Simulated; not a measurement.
Question: TiPbO3 (cubic perovskite, Pm-3m) is relaxed with DFT-PBE with PAW potentials. What lattice parameters of the conventional cell result?

Answer: a = 3.966 Å.

Question: Is it a metal or does it have a gap at this level?

Answer: A gap of 1.66 eV.

Measured, for comparison: a (Å) 3.930 [0 K or low temperature; 0 K; as given in D. I. Bilc, R. Orlando, R. Shaltaf et al., Physical Review B (2008), arXiv:0805.0753] against 3.966. The calculation is for a static lattice.

This is a known high-temperature phase of the composition, computed here at zero pressure and temperature. Symmetry was held in the PBE relaxation. At this level the phase is dynamically unstable (imaginary phonons). No spin polarisation was allowed. Scalar-relativistic: spin–orbit coupling is off unless named, which matters more the heavier the elements.

Potentials: the later of the program's two PAW sets.
